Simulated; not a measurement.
# SiO (singlet): trial inputs and their diagnosis

3 inputs are run for SiO (singlet) as typed; the log has to tell whether the result can be used and what must change.

Computed with an electronic-structure code, Gaussian basis. Level: the settings change from run to run.

## Step 1: What is computed

The geometry is a PBE0/def2-TZVP stationary point (not a proven minimum).

2 atoms, charge 0, spin multiplicity 1.

Atoms are counted from 1 here; the program's logs count them from 0.

Bond lengths: Si1–O2 1.509 Å.

## Step 2: Input 1

File in.yaml:

```yaml
crystal:
  periodic: [false, false, false]
  atoms:
    - {symbol: Si, position_ang: [0.000000, 0.000000, 0.000000]}
    - {symbol: O, position_ang: [0.000000, 0.000000, 1.508831]}
basis:
  gaussian: {orbitals: 6-31G}
magnetization: {spin_polarized: false}
correlation: {method: fic_mrcisd_q, electrons: outside_noble_gas}
```

Run with:

```bash
> dft run in.yaml --threads 1 --pin off --events-out ev --progress --plain --max-ram 2176MiB
```

What it wrote:

```text
Error: this correlation method needs an active space: name one as the reference
```

It took 0.03 s on 1 thread of Intel Xeon 6975P-C, shared host.

Diagnosis: The run was refused. This method needs an active space and has none. Cure: add an active_space block.

## Step 3: Input 2

File in.yaml:

```yaml
crystal:
  periodic: [false, false, false]
  atoms:
    - {symbol: Si, position_ang: [0.000000, 0.000000, 0.000000]}
    - {symbol: O, position_ang: [0.000000, 0.000000, 1.508831]}
basis:
  gaussian: {orbitals: def2-TZVPP}
magnetization: {spin_polarized: false}
correlation: {method: ccsdtq, electrons: all}
```

Launched as before.

What it wrote:

```text
Functional definition: HF
  name "HF"
  cite "Fock, Z. Phys. 61, 126 (1930) doi:10.1007/BF01340294"
  parent pbe
  exchange = exact_x
  correlation = 0
833 factors; integrals over basis functions are off by at most 1.8e-7 eV
mean field evaluation 1: about -9895.7588 eV, gradient 4.9e1 eV
mean field evaluation 2: about -9895.7601 eV, gradient 4.9e1 eV
mean field evaluation 4: about -9900.5986 eV, gradient 2.7e0 eV
mean field evaluation 8: about -9900.6337 eV, gradient 1.2e-1 eV
mean field evaluation 16: about -9894.5852 eV, gradient 5.7e1 eV
mean field -9900.63373852 eV, -363.8415790000 hartree, gradient 1.5e-6 eV, S^2 0.000000; 0 other end points of the search recorded, 0 dependent functions left out
reference -9900.63373852 eV, -363.8415790000 hartree; 11, 11 occupied and 62, 62 virtual orbitals, 833 factors
Error: with its amplitudes the run needs 134.49 GiB of memory by its plan, which may be too low or too high, and 2.12 GiB are given
refused for memory
```

Run time: 0.72 s. Hardware: 1 thread of Intel Xeon 6975P-C, shared host.

Diagnosis: The run was refused for memory. The method is too large for the memory allowed. Fix: freeze cores, shrink the basis or take a lower level.

## Step 4: Input 3

File in.yaml:

```yaml
crystal:
  periodic: [false, false, false]
  atoms:
    - {symbol: Si, position_ang: [0.000000, 0.000000, 0.000000]}
    - {symbol: O, position_ang: [0.000000, 0.000000, 1.508831]}
basis:
  gaussian: {orbitals: cc-pVDZ}
magnetization: {spin_polarized: false, initial_magnetization: 1}
correlation: {method: mp2, electrons: outside_noble_gas}
output: {forces: true}
```

Launched as before.

What it wrote:

```text
Error: a molecule whose nuclei and cores have a total charge of 22 cannot have a net charge of 0 together with 1 unpaired electrons
```

Run time: 0.03 s. Hardware: 1 thread of Intel Xeon 6975P-C, shared host.

Diagnosis: The run was refused. The number of unpaired electrons doesn't fit the electron count. Cure: make charge and initial_magnetization agree.

## Step 5: Summary

```
input                     level          ended                                                            cause    time
    1      'fic_mrcisd_q'/6-31G        refused                   this method needs an active space and has none  0.03 s
    2  CCSDTQ on RHF/def2-TZVPP  out of memory                   the method is too large for the memory allowed  0.72 s
    3       MP2 on ROHF/cc-pVDZ        refused  the number of unpaired electrons doesn't fit the electron count  0.03 s
```

2 refused, 1 out of memory.
